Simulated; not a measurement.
For antifluorite Mg2Si, PBEsol-D3(BJ) (plane waves, PAW) gives:

- lattice constant a: 6.246 Å
- bulk modulus: 60.5 GPa
- cohesive energy: 3.23 eV/atom
- formation enthalpy: -0.163 eV/atom

What does HSE06 (PAW) give for the same quantities?


- lattice constant a: 6.337 Å (goes up by 1.5 %)
- bulk modulus: 58.0 GPa (falls by 4.1 %)
- cohesive energy: 2.73 eV/atom (decreases by 0.50 eV/atom)
- formation enthalpy: -0.189 eV/atom (moves by -0.026 eV/atom)

For comparison: bulk modulus 55 GPa (measured, temperature not stated, no zero-point or thermal correction, our sources range from 47.0 to 55.0; as tabulated in Råsander and Moram (2015), arXiv:1505.02379); formation enthalpy -0.269 eV/atom (measured, 298 K, copied from a table, unchecked, no zero-point or thermal correction; as tabulated in Wang et al. (2021), doi:10.1038/s41598-021-94550-5).

Changes are worked out from the printed values.

Unless a cell is named, each level is at its own relaxed cell (PBEsol-D3(BJ) 20.31, HSE06 21.21 Å³/atom).

Caveats: the HSE06 formation enthalpy is taken against hcp Mg, a metal, where exact exchange is sensitive to the k mesh and can open a false gap; Mg2Si itself is a semiconductor. The program's density-functional and Hartree–Fock values are scalar-relativistic unless marked +SOC, with PAW data made under PBE.
